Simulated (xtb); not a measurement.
xtb input (GFN2-xTB) for NaCl as a triplet, an excited state (the ground state is the ionic singlet). In the optimisation the molecule comes apart into a barely bound pair of nearly neutral Na and Cl atoms, to which the output refers:

```bash
xtb mol.xyz --gfn 2 --ohess tight --chrg 0 --uhf 2
```
mol.xyz:
```
2

Na    -0.70544282    -0.57418967    -0.67598455
Cl     0.68726882     0.60420049     0.60890070
```

Output:

```
-----------------------------------------------------------
     |                   =====================                   |
     |                           x T B                           |
     |                   =====================                   |
     |                         S. Grimme                         |
     |          Mulliken Center for Theoretical Chemistry        |
     |                    University of Bonn                     |
      -----------------------------------------------------------

   xtb is free software: you can redistribute it and/or modify it under
   the terms of the GNU Lesser General Public License as published by
   the Free Software Foundation, either version 3 of the License, or
   (at your option) any later version.

   xtb is distributed in the hope that it will be useful,
   but WITHOUT ANY WARRANTY; without even the implied warranty of
   MERCHANTABILITY or FITNESS FOR A PARTICULAR PURPOSE.  See the
   GNU Lesser General Public License for more details.

   Cite this work as:
   * C. Bannwarth, E. Caldeweyher, S. Ehlert, A. Hansen, P. Pracht,
     J. Seibert, S. Spicher, S. Grimme, WIREs Comput. Mol. Sci., 2020, 11,
     e01493. DOI: 10.1002/wcms.1493

   for GFN2-xTB:
   * C. Bannwarth, S. Ehlert and S. Grimme., J. Chem. Theory Comput., 2019,
     15, 1652-1671. DOI: 10.1021/acs.jctc.8b01176
   for GFN1-xTB:
   * S. Grimme, C. Bannwarth, P. Shushkov, J. Chem. Theory Comput., 2017,
     13, 1989-2009. DOI: 10.1021/acs.jctc.7b00118
   for GFN0-xTB:
   * P. Pracht, E. Caldeweyher, S. Ehlert, S. Grimme, ChemRxiv, 2019, preprint.
     DOI: 10.26434/chemrxiv.8326202.v1
   for GFN-FF:
   * S. Spicher and S. Grimme, Angew. Chem. Int. Ed., 2020, 59, 15665-15673.
     DOI: 10.1002/anie.202004239

   for ALPB and GBSA implicit solvation:
   * S. Ehlert, M. Stahn, S. Spicher, S. Grimme, J. Chem. Theory Comput.,
     2021, 17, 4250-4261. DOI: 10.1021/acs.jctc.1c00471

   for ddCOSMO and CPCM-X implicit solvation:
   * M. Stahn, S. Ehlert, S. Grimme, J. Phys. Chem. A,
     2023, XX, XXXX-XXXX. DOI: 10.1021/acs.jpca.3c04382

   for DFT-D4:
   * E. Caldeweyher, C. Bannwarth and S. Grimme, J. Chem. Phys., 2017,
     147, 034112. DOI: 10.1063/1.4993215
   * E. Caldeweyher, S. Ehlert, A. Hansen, H. Neugebauer, S. Spicher,
     C. Bannwarth and S. Grimme, J. Chem. Phys., 2019, 150, 154122.
     DOI: 10.1063/1.5090222
   * E. Caldeweyher, J.-M. Mewes, S. Ehlert and S. Grimme, Phys. Chem. Chem. Phys.
     2020, 22, 8499-8512. DOI: 10.1039/D0CP00502A

   for sTDA-xTB:
   * S. Grimme and C. Bannwarth, J. Chem. Phys., 2016, 145, 054103.
     DOI: 10.1063/1.4959605

   in the mass-spec context:
   * V. Asgeirsson, C. Bauer and S. Grimme, Chem. Sci., 2017, 8, 4879.
[...]

Wiberg/Mayer (AO) data.
largest (>0.10) Wiberg bond orders for each atom

 ---------------------------------------------------------------------------
     #   Z sym  total        # sym  WBO       # sym  WBO       # sym  WBO
 ---------------------------------------------------------------------------
     1  11 Na   0.008
     2  17 Cl   0.008
 ---------------------------------------------------------------------------

molecular dipole:
                 x           y           z       tot (Debye)
 q only:        0.028       0.023       0.025
   full:        0.103       0.087       0.095       0.421
molecular quadrupole (traceless):
                xx          xy          yy          xz          yz          zz
 q only:        0.000       0.001       0.003      -0.003      -0.001      -0.003
  q+dip:       -0.093      -0.543       0.103      -0.607      -0.508      -0.010
   full:       -0.102      -0.595       0.112      -0.664      -0.556      -0.010

           -------------------------------------------------
Molecule has the following symmetry elements: (Cinf) (sigma)
It seems to be the Cinfv point group
          |                Geometry Summary                 |
           -------------------------------------------------

      molecular mass/u    :       58.4427069
   center of mass at/Å    :        0.3249357       0.2976227       0.2746161
  moments of inertia/u·Å² :        0.8941747E-14   0.3513184E+03   0.3513184E+03
rotational constants/cm⁻¹ :        0.1885273E+16   0.4798392E-01   0.4798392E-01

           -------------------------------------------------
          |               Frequency Printout                |
           -------------------------------------------------
 vibrational frequencies (cm⁻¹)
eigval :        0.00     0.00     0.00     0.00     0.00    26.58
 reduced masses (amu)
   1: 27.89   2: 27.89   3: 30.55   4: 30.55   5: 30.55   6: 27.89
 IR intensities (km·mol⁻¹)
   1:  0.02   2:  0.02   3:  0.00   4:  0.00   5:  0.00   6:  1.10
 Raman intensities (Ä⁴*amu⁻¹)
   1:  0.00   2:  0.00   3:  0.00   4:  0.00   5:  0.00   6:  0.00
 output can be read by thermo (or use thermo option).
 writing <g98.out> molden fake output.
 recommended (thermochemical) frequency scaling factor: 1.0
           -------------------------------------------------
          |             Thermodynamic Functions             |
           -------------------------------------------------

cin symmetry found (for desy threshold:  0.10E+00) used in thermo

          ...................................................
          :                      SETUP                      :
          :.................................................:
          :  # frequencies                           1      :
          :  # imaginary freq.                       0      :
          :  linear?                              true      :
          :  only rotor calc.                    false      :
          :  symmetry                              cin      :
          :  rotational number                       1      :
          :  scaling factor                  1.0000000      :
          :  rotor cutoff                   50.0000000 cm⁻¹ :
          :  imag. cutoff                  -20.0000000 cm⁻¹ :
          :.................................................:

    mode    ω/cm⁻¹     T·S(HO)/kcal·mol⁻¹    T·S(FR)/kcal·mol⁻¹   T·S(vib)
   ------------------------------------------------------------------------
       1     26.58    -1.80975 (  7.39%)    -1.24299 ( 92.61%)    -1.28488
   ------------------------------------------------------------------------

   temp. (K)  partition function   enthalpy   heat capacity  entropy
                                   cal/mol     cal/K/mol   cal/K/mol   J/K/mol
 298.15  VIB   8.31                  555.321      1.067      4.310
         ROT  0.432E+04              592.502      1.987     18.622
         INT  0.359E+05             1147.823      3.054     22.932
         TR   0.432E+27             1481.254      4.968     38.100
         TOT                        2629.0768     8.0223    61.0313   255.3549

       T/K    H(0)-H(T)+PV         H(T)/Eh          T*S/Eh         G(T)/Eh
   ------------------------------------------------------------------------
    298.15    0.418970E-02    0.425024E-02    0.289979E-01   -0.247477E-01
   ------------------------------------------------------------------------

         :::::::::::::::::::::::::::::::::::::::::::::::::::::
         ::                  THERMODYNAMIC                  ::
         :::::::::::::::::::::::::::::::::::::::::::::::::::::
         :: total free energy          -4.674932768577 Eh   ::
         ::.................................................::
         :: total energy               -4.650185080685 Eh   ::
         :: zero point energy           0.000060542547 Eh   ::
         :: G(RRHO) w/o ZPVE           -0.024808230439 Eh   ::
         :: G(RRHO) contrib.           -0.024747687892 Eh   ::
         :::::::::::::::::::::::::::::::::::::::::::::::::::::

optimized geometry written to: xtbopt.xyz

           -------------------------------------------------
          | TOTAL ENERGY               -4.650185080685 Eh   |
Note: The following floating-point exceptions are signalling: IEEE_INVALID_FLAG IEEE_UNDERFLOW_FLAG IEEE_DENORMAL
normal termination of xtb
          | TOTAL ENTHALPY             -4.645934837647 Eh   |
          | TOTAL FREE ENERGY          -4.674932768577 Eh   |
          | GRADIENT NORM               0.000071508644 Eh/α |
          | HOMO-LUMO GAP               3.193046987264 eV   |
           -------------------------------------------------

------------------------------------------------------------------------
------------------------------------------------------------------------
 total:
 SCF:
 ANC optimizer:
 analytical hessian:
```
